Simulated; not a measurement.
Chalcopyrite AgAlS2, treated with dielectric-dependent PBEsol hybrid (plane waves, PAW).

Settings: plane-wave cutoff 460 eV, 6×6×6 k mesh, Fermi–Dirac smearing 0.01 eV, no spin polarisation, scalar-relativistic PAW data made under PBE.

Cell (relaxed with PBEsol):

Space group I-42d (No. 122); a = b = 5.627 Å, c = 10.448 Å, α = β = γ = 90.00°

```csv
atom,site,symmetry,x,y,z
Al,4b,-4..,0.0000,0.0000,0.5000
Ag,4a,-4..,0.0000,0.0000,0.0000
S,8d,.2.,0.2873,0.2500,0.1250
```
(The calculation used a cell of 8 atoms; values per cell refer to that cell.)

Predict the band gap.


- band gap = 3.01 eV (on the SCF k mesh)

Measured, for comparison: band gap 3.6 eV (temperature not stated, no zero-point or thermal correction, direct or pseudo-direct at Γ; as tabulated in Ghosh et al. (2024), arXiv:2401.16805).

Note: cell and atoms aren't relaxed at this level (largest force component 0.18 eV/Å).

Spin–orbit coupling is not included.

Computed values are for the static lattice.
